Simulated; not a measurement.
**Property card for Eu**

Eu:
```
CELL_PARAMETERS angstrom
     -2.05239     2.05239     2.05239
      2.05239    -2.05239     2.05239
      2.05239     2.05239    -2.05239
ATOMIC_POSITIONS crystal
  Eu 0.00000 0.00000 0.00000
```
Starting moments (μB, in the order of the atoms Eu): 7.2.

Space group Im-3m (No. 229), bcc (W type); conventional cell a = 4.1048 Å, b = 4.1048 Å, c = 4.1048 Å, α = 90.00°, β = 90.00°, γ = 90.00°.

Method: LDA (plane waves, PAW). Structure relaxed to zero pressure with the same functional. Other levels are named where they apply.

**Cell and energy**

- Volume per atom = 34.58 Å³
- Density = 7.30 g/cm³

**Electronic structure**

* **Electronic character**: metallic (no gap)
* **Density of states at the Fermi level**: 0.96 states/eV per atom (mean over ±0.08 eV)

**Magnetism**

Magnetic order: ferromagnetic
Net moment: 7.16 μB per atom

**Mechanics**

* **Bulk modulus (Birch–Murnaghan fit)**: 19.5 GPa
* **Pressure derivative B′**: 3.6
* **Elastic constants (relaxed ions, GPa)**: C11 = 20.3, C12 = 18.5, C44 = 20.0
* **Mechanical stability**: stable (all eigenvalues of C positive)

Measured values beside these (the calculation is for a static lattice, so differences also hold thermal and zero-point effects unless the basis says static lattice):

```tsv
quantity	measured	LDA	basis and source
B₀ (GPa)	10.9	19.5	room temperature; as given in arXiv:1012.3782
```

The cell was relaxed with LDA under the symmetry of its start. Magnetic state: ferromagnetic, chosen from 3 collinear starts compared on coarse meshes (ties went to the first, and starts can fall back to one state), not a proven ground state. Textbook magnetic order: helical. The volume lies over 15 % below that of the usual cell of this phase: another minimum, or an error of the functional. The 4f shell is in the valence, and the state reached may lie above the lowest one. No Hubbard U is applied. As this level gives no gap, shear constants depend on the k-mesh and smearing (Fermi–Dirac, 0.1 eV here). Scalar-relativistic: spin–orbit coupling is off unless named, which matters more the heavier the elements.

Potentials: the later of the program's two PAW sets.
